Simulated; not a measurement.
**RPA@PBE0/def2-TZVP run of CH4O (methanol)**

Aim: the vertical ionisation energy of CH4O (methanol) at RPA@PBE0/def2-TZVP, from 2 runs. 

The results are computed with an electronic-structure code.

55 further runs of the same task are left out: 55 set aside as unsound or not needed.

**Experimental background.**

NIST CCCBDB quotes, for the gas: vertical ionisation energy 10.96 eV.

The results are compared with them further down.

**1. The system as given**

CH4O has 6 atoms, charge 0, and is taken as a singlet. As SMILES, `CO`. Geometry: relaxed at PBE0-D4/def2-TZVP.

Bond lengths: C1–O2 1.409 Å, C1–H3 1.090 Å, C1–H4 1.097 Å, C1–H5 1.097 Å, O2–H6 0.959 Å. Angles: C1–O2–H6 108.5°, O2–C1–H3 107.0°, O2–C1–H4 112.4°, O2–C1–H5 112.4°, H3–C1–H4 108.1°, H3–C1–H5 108.1°, H4–C1–H5 108.6°.

**2. The energy at RPA@PBE0/def2-TZVP**

Input file input.yaml:

```yaml
crystal:
  periodic: [false, false, false]
  atoms:
    - {symbol: C, position_ang: [-0.088400, -0.207400, -0.275700]}
    - {symbol: O, position_ang: [-0.165000, 0.316500, 1.030100]}
    - {symbol: H, position_ang: [-0.864700, -0.968400, -0.360900]}
    - {symbol: H, position_ang: [0.878800, -0.683600, -0.479200]}
    - {symbol: H, position_ang: [-0.272700, 0.554400, -1.043400]}
    - {symbol: H, position_ang: [0.512100, 0.988500, 1.129100]}
basis:
  gaussian:
    orbitals: def2-TZVP
hamiltonian:
  xc: {name: PBE0}
correlation:
  method: rpa
  frozen_orbitals: {C: 1, H: 0, O: 1}
accuracy: high
```

Started as:

```
$ dft run input.yaml --threads 1 --pin off --max-ram 3480MiB --events-out events.jsonl --progress --plain --runs-dir runs
```

What it wrote:

```text
Warning: RAYON_NUM_THREADS=1 ignored (pool sized by the plan → 1); use --threads N
Functional definition: PBE0
  name "PBE0"
  parameter a = 0.25
  parameter kappa = 0.804
  parameter beta = 0.06672455060314922
  exchange = (1 - a)*pbe_x(kappa = kappa, mu = beta*pi^2/3) + a*exact_x
  correlation = pbe_c(beta = beta)
1577 factors; integrals over basis functions are off by at most 3.8e-9 eV
mean field evaluation 1: about -3142.3104 eV, gradient 4.8e1 eV
mean field evaluation 2: about -3142.3081 eV, gradient 4.8e1 eV
mean field evaluation 4: about -3146.5604 eV, gradient 7.2e0 eV
mean field evaluation 8: about -3146.6501 eV, gradient 2.8e-1 eV
mean field evaluation 16: about -3146.6502 eV, gradient 1.2e-6 eV
mean field -3146.65022934 eV, -115.6372630522 hartree, gradient 2.9e-9 eV, S^2 0.000000; 0 other end points of the search recorded, 0 dependent functions left out
2 core orbitals not correlated: weight in the atoms' cores, before any rotation towards them, 1.000 or more for the frozen orbitals, at most 0.000 for the correlated occupied ones
reference -3131.54663404 eV, -115.0822161626 hartree; 7, 7 occupied and 77, 77 virtual orbitals, 1577 factors
Total energy: -3148.28231437 eV, -115.6972410708 hartree
```

Wall time 4.8 s (1 thread of Arm Neoverse V2, shared host); peak memory 0.27 GiB.

**3. The doublet cation**

Input file molecule.yaml:

```yaml
crystal:
  periodic: [false, false, false]
  atoms:
    - {symbol: C, position_ang: [-0.088400, -0.207400, -0.275700]}
    - {symbol: O, position_ang: [-0.165000, 0.316500, 1.030100]}
    - {symbol: H, position_ang: [-0.864700, -0.968400, -0.360900]}
    - {symbol: H, position_ang: [0.878800, -0.683600, -0.479200]}
    - {symbol: H, position_ang: [-0.272700, 0.554400, -1.043400]}
    - {symbol: H, position_ang: [0.512100, 0.988500, 1.129100]}
basis:
  gaussian:
    orbitals: def2-TZVP
total_charge: 1
magnetization:
  spin_polarized: true
  initial_magnetization: 1
hamiltonian:
  xc: {name: PBE0}
correlation:
  method: rpa
  frozen_orbitals: {C: 1, H: 0, O: 1}
accuracy: high
```

Started as:

```
$ dft run molecule.yaml --threads 1 --pin off --max-ram 3480MiB --events-out events.jsonl --progress --plain --runs-dir runs
```

What it wrote, shortened:

```text
Warning: RAYON_NUM_THREADS=1 ignored (pool sized by the plan → 1); use --threads N
[... 2 set-up lines as earlier in the session ...]
[...]
1577 factors; integrals over basis functions are off by at most 3.8e-9 eV
[...]
mean field -3135.86842738 eV, -115.2410391384 hartree, gradient 8.8e-8 eV, S^2 0.754892; 0 other end points of the search recorded, 0 dependent functions left out
2 core orbitals not correlated: weight in the atoms' cores, before any rotation towards them, 1.000 or more for the frozen orbitals, at most 0.000 for the correlated occupied ones
reference -3121.47880620 eV, -114.7122303136 hartree; 7, 6 occupied and 77, 78 virtual orbitals, 1577 factors
Total energy: -3137.26330376 eV, -115.2922998998 hartree
```

Wall time 7.2 s (1 thread of Arm Neoverse V2, shared host); peak memory 0.29 GiB.

**4. What came out**

Level: RPA@PBE0/def2-TZVP, 2 core orbitals frozen.

| quantity | value |
| --- | --- |
| singlet CH4O: total energy | -115.69724 Eh |
| singlet CH4O: RPA correlation energy (valence) | -615.0 mEh |
| doublet cation: total energy | -115.29230 Eh |
| doublet cation: RPA correlation energy (valence) | -580.1 mEh |
| doublet cation: ⟨S²⟩ of the reference determinant | 0.755 |
| vertical ionisation energy (to the doublet cation) | 11.019 eV |

In words: Removing an electron at fixed nuclei costs 11.02 eV (254 kcal/mol). The measured vertical value is 10.96 eV (NIST CCCBDB): this level is 0.06 eV (0.5 %) too high.
